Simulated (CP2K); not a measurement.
# C2H4S (thiirane): PBE/DZVP-MOLOPT-SR-GTH (core potential)

What is the vertical singlet–triplet gap of C2H4S (thiirane) at PBE/DZVP-MOLOPT-SR-GTH (core potential)? 

The calculation is run with CP2K 2026.2.

**The experiment to reproduce.**

From NIST CCCBDB, for the gas: dipole moment 1.85 D.

How close the calculation comes is told below.

### Step 1. The molecule

The species is C2H4S (7 atoms), meant as a singlet with charge 0. SMILES: `C1CS1`. The coordinates come from a PBE0-D4/def2-TZVP relaxation.

Bond lengths: C1–C2 1.478 Å, C1–S3 1.802 Å, C2–S3 1.802 Å, C1–H4 1.084 Å, C1–H5 1.084 Å, C2–H6 1.084 Å, C2–H7 1.084 Å. Some angles: C1–C2–S3 65.8°, C2–C1–S3 65.8°, C1–S3–C2 48.4°, C1–C2–H6 118.1°, C1–C2–H7 118.1°, S3–C2–H6 115.4°, S3–C2–H7 115.4°, C2–C1–H4 118.1°, C2–C1–H5 118.1°, S3–C1–H4 115.4°.

### Step 2. The energy at PBE/DZVP-MOLOPT-SR-GTH (core potential)

mol.inp reads:

```
&FORCE_EVAL
  METHOD QUICKSTEP
  &DFT
    BASIS_SET_FILE_NAME BASIS_MOLOPT
    POTENTIAL_FILE_NAME GTH_POTENTIALS
    CHARGE 0
    MULTIPLICITY 1
    &QS
      METHOD GPW
      EPS_DEFAULT 1.0E-10
    &END QS
    &MGRID
      CUTOFF 400
      REL_CUTOFF 50
      NGRIDS 4
    &END MGRID
    &POISSON
      PERIODIC NONE
      POISSON_SOLVER MULTIPOLE
    &END POISSON
    &SCF
      SCF_GUESS ATOMIC
      EPS_SCF 1.0E-06
      MAX_SCF 100
      ADDED_MOS 5
      &DIAGONALIZATION
        ALGORITHM STANDARD
      &END DIAGONALIZATION
      &MIXING
        METHOD BROYDEN_MIXING
        ALPHA 0.2
        NBUFFER 4
      &END MIXING
    &END SCF
    &XC
      &XC_FUNCTIONAL PBE
      &END XC_FUNCTIONAL
    &END XC
    &PRINT
      &MOMENTS
        PERIODIC F
        REFERENCE COM
        MAX_MOMENT 1
      &END MOMENTS
      &MO ON
        ENERGIES T
        OCCUPATION_NUMBERS T
        NDIGITS 6
        &EACH
          QS_SCF 0
        &END EACH
        ADD_LAST NUMERIC
      &END MO
      &HIRSHFELD OFF
      &END HIRSHFELD
    &END PRINT
  &END DFT
  &SUBSYS
    &CELL
      ABC [angstrom] 9.5 9 9.5
      PERIODIC NONE
    &END CELL
    &COORD
      UNIT bohr
      C     -0.9746640     0.2333434    -0.9829977
      C      1.1352719    -0.0681813     0.8229190
      S     -1.6971819    -1.7453510     1.6914561
      H     -0.8479957    -0.7340263    -2.7841902
      H     -1.9502918     2.0338177    -1.0342093
      H      1.6162828     1.5241019     2.0184921
      H      2.7185789    -1.2437232     0.2684923
    &END COORD
    &TOPOLOGY
      &CENTER_COORDINATES
      &END CENTER_COORDINATES
    &END TOPOLOGY
    &KIND C
      BASIS_SET DZVP-MOLOPT-SR-GTH-q4
      POTENTIAL GTH-PBE-q4
    &END KIND
    &KIND S
      BASIS_SET DZVP-MOLOPT-SR-GTH-q6
      POTENTIAL GTH-PBE-q6
    &END KIND
    &KIND H
      BASIS_SET DZVP-MOLOPT-SR-GTH-q1
      POTENTIAL GTH-PBE-q1
    &END KIND
  &END SUBSYS
&END FORCE_EVAL

&GLOBAL
  PROJECT mol
  RUN_TYPE ENERGY
  PRINT_LEVEL MEDIUM
&END GLOBAL
```

On the command line:

```
$ OMP_NUM_THREADS=1 cp2k.psmp -i mol.inp > mol.out 2>&1
```

Log:

```text
CP2K| version string:                                       CP2K version 2026.2
[...]
 GLOBAL| Method name                                                        CP2K
[...]
 GLOBAL| Run type                                                         ENERGY
[...]
 DFT| Spin restricted Kohn-Sham (RKS) calculation                            RKS
 DFT| Multiplicity                                                             1
[...]
 DFT| Charge                                                                   0
[...]
 FUNCTIONAL| PBE:
 QS| Method:                                                                 GPW
[...]
 QS| Density cutoff [a.u.]:                                                200.0
[...]
 QS| Relative density cutoff [a.u.]:                                        25.0
[...]
                             - Atoms:                                          7
[...]
                             - Spherical basis functions:                     59
[...]
 Number of electrons:                                                         18
[...]
     1 NoMix/Diag. 0.20E+00    0.9     0.89472156       -23.3637776760 -2.34E+01
[...]
    22 Broy./Diag. 0.20E+00    1.0     0.00000079       -23.9240320999  2.13E-06
  *** SCF run converged in    22 steps ***
[...]
  Overlap energy of the core charge distribution:               0.00000150612418
  Self energy of the core charge distribution:                -56.49146526962611
  Core Hamiltonian energy:                                     15.85926097555580
  Hartree energy:                                              23.89038214335106
  Exchange-correlation energy:                                 -7.18221145531639
  Total energy:                                               -23.92403209991147
[...]
                     Mulliken Population Analysis
 #  Atom  Element  Kind  Atomic population                           Net charge
       1     C        1          4.196484                             -0.196484
       2     C        1          4.196690                             -0.196690
       3     S        2          5.925393                              0.074607
       4     H        3          0.920410                              0.079590
       5     H        3          0.920229                              0.079771
       6     H        3          0.920322                              0.079678
       7     H        3          0.920472                              0.079528
 # Total charge                             18.000000                 -0.000000
[...]
  Dipole moment [Debye]
    X=  0.8395872E+00 Y=  0.8715507E+00 Z= -0.8391137E+00  Total=      1.4726232
 ENERGY| Total FORCE_EVAL ( QS ) energy [hartree]            -23.924032099911468
[...]
```

It took 23 s on 1 thread of Arm Neoverse V2, shared host; peak memory 1.1 GiB.

### Step 3. The triplet, same level

mol.inp reads:

```
&global
   project mol
   run_type ENERGY
   print_level MEDIUM
&end

&force_eval
   method Quickstep
   &dft
      basis_set_file_name BASIS_MOLOPT
      potential_file_name GTH_POTENTIALS
      multiplicity 3
      spin_polarized T
      &qs
         method GPW
         eps_default 1.0E-10
      &end
      &mgrid
         cutoff 400
         rel_cutoff 50
         ngrids 4
      &end
      &poisson
         periodic NONE
         poisson_solver MULTIPOLE
      &end
      &scf
         scf_guess ATOMIC
         eps_scf 1.0E-06
         max_scf 50
         &ot
            minimizer DIIS
            preconditioner FULL_SINGLE_INVERSE
         &end
         &outer_scf
            eps_scf 1.0E-06
            max_scf 10
         &end
      &end
      &xc
         &xc_functional PBE
         &end
      &end
      &print
         &moments
            periodic F
            reference COM
            max_moment 1
         &end
         &mo_cubes
            nlumo 3
            nhomo -1
            write_cube F
         &end
         &hirshfeld OFF
         &end
      &end
   &end
   &subsys
      &cell
         abc 9.5 9 9.5
         periodic NONE
      &end
      &coord
         C     -0.515770     0.123480    -0.520180
         C      0.600760    -0.036080     0.435470
         S     -0.898110    -0.923600     0.895080
         H     -0.448740    -0.388430    -1.473330
         H     -1.032050     1.076250    -0.547280
         H      0.855300     0.806520     1.068140
         H      1.438610    -0.658150     0.142080
      &end
      &topology
         &center_coordinates
         &end
      &end
      &kind C
         basis_set DZVP-MOLOPT-SR-GTH-q4
         potential GTH-PBE-q4
      &end
      &kind S
         basis_set DZVP-MOLOPT-SR-GTH-q6
         potential GTH-PBE-q6
      &end
      &kind H
         basis_set DZVP-MOLOPT-SR-GTH-q1
         potential GTH-PBE-q1
      &end
   &end
&end
```

On the command line:

```
$ OMP_NUM_THREADS=1 cp2k.psmp -i mol.inp -o mol.out
```

Log:

```text
CP2K| version string:                                       CP2K version 2026.2
[...]
 GLOBAL| Method name                                                        CP2K
[...]
 GLOBAL| Run type                                                         ENERGY
[...]
 DFT| Spin unrestricted (spin-polarized) Kohn-Sham calculation               UKS
 DFT| Multiplicity                                                             3
[...]
 DFT| Charge                                                                   0
[...]
 FUNCTIONAL| PBE:
 QS| Method:                                                                 GPW
[...]
 QS| Density cutoff [a.u.]:                                                200.0
[...]
 QS| Relative density cutoff [a.u.]:                                        25.0
[...]
                             - Atoms:                                          7
[...]
                             - Spherical basis functions:                     59
[...]
 Number of electrons:                                                         10
[...]
     1 OT DIIS     0.80E-01    1.4     0.08076137       -22.3171411419 -2.23E+01
[...]
    41 OT DIIS     0.80E-01    1.5     0.00000085       -23.7587976490 -5.53E-10
  *** SCF run converged in    41 steps ***
[...]
  Overlap energy of the core charge distribution:               0.00000150612368
  Self energy of the core charge distribution:                -56.49146526962611
  Core Hamiltonian energy:                                     16.11688199444329
  Hartree energy:                                              23.83913914146752
  Exchange-correlation energy:                                 -7.22335502143703
  Total energy:                                               -23.75879764902865
[...]
                     Mulliken Population Analysis
 #  Atom  Element  Kind  Atomic population (alpha,beta) Net charge  Spin moment
       1     C        1         2.273803     1.985182    -0.258985     0.288621
       2     C        1         2.273536     1.985175    -0.258710     0.288361
       3     S        2         3.569156     2.216456     0.214387     1.352700
       4     H        3         0.470850     0.453275     0.075875     0.017574
       5     H        3         0.470935     0.453346     0.075719     0.017588
       6     H        3         0.470913     0.453325     0.075762     0.017589
       7     H        3         0.470807     0.453242     0.075951     0.017566
 # Total charge and spin       10.000000     8.000000    -0.000000     2.000000
[...]
  Dipole moment [Debye]
    X=  0.3741742E+00 Y=  0.3803388E+00 Z= -0.3702395E+00  Total=      0.6494160
[...]
 HOMO - LUMO gap [eV] :    2.138968
 ENERGY| Total FORCE_EVAL ( QS ) energy [hartree]            -23.758797649028654
[...]
```

Run time: 64 s. Hardware: 1 thread of Arm Neoverse V2, shared host; peak memory 0.92 GiB.

### Step 4. Results

At PBE/DZVP-MOLOPT-SR-GTH (core potential):

```
                                        quantity         value
                           singlet: total energy  -23.92403 Eh
                          singlet: dipole moment        1.47 D
                            singlet: HOMO energy      -5.01 eV
                            singlet: LUMO energy      -0.38 eV
                          singlet: HOMO–LUMO gap       4.63 eV
                           triplet: total energy  -23.75880 Eh
                          triplet: dipole moment        0.65 D
     triplet: HOMO energy (highest over α and β)      -0.73 eV
                                   triplet: ⟨S²⟩         2.004
vertical energy of the triplet above the singlet      4.496 eV
```

What this shows: At this shape the triplet lies 4.50 eV (434 kJ/mol) above the singlet. At PBE/DZVP-MOLOPT-SR-GTH: Experiment gives 1.85 D for the dipole moment (NIST CCCBDB), so the computed value is 0.38 D (20 %) too low.
